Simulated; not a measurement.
Lattice thermal conductivity (direction average) of AlAs in the zinc blende structure from a three-phonon Boltzmann calculation with natural isotopes, DFT at the PBE level; third-order constants from a 54-atom supercell out to 5.2 Å, harmonic mesh 6×6×6, k mesh 6×6×6, scattering mesh 15×15×15. Dynamical quadrupoles are not included in the interpolation of the phonons between the solved wave vectors.

| T (K) | κ (W/m/K) |
|---|---|
| 200 | 140 |
| 250 | 108 |
| 300 | 88.6 |
| 400 | 65.3 |
| 500 | 51.9 |
| 600 | 43.1 |
| 800 | 32.2 |
| 1000 | ? |

Fit a power law y = A x^b to κ (y) against T (x) over the rows shown, predict the withheld row, and say how far to trust it.

With u = ln x and v = ln y, the means are 5.973 and 4.210, Σ(u−ū)(v−v̄) = -1.559 and Σ(u−ū)² = 1.476, so the slope is -1.06 and the intercept 10.52. The largest residual of the fit is 2.6. At x = 1000 it predicts 25.1; the computed value is 25.7, so the extrapolation misses by -0.6 (-2.3 %). The form of the fit is imposed, not derived, and one withheld row is a single test of it.

Computed at 300 K against measurement: lattice thermal conductivity 88.6 computed, 98 measured W/(m K) (-10 %; Cormac Toher, Corey Oses, Jose J. Plata et al., Physical Review Materials (2017), arXiv:1611.05714).  

Supercell, cutoff and meshes were set by a common rule and not converged for this crystal in particular.

Whether this phase is the stable one at each condition was not tested.
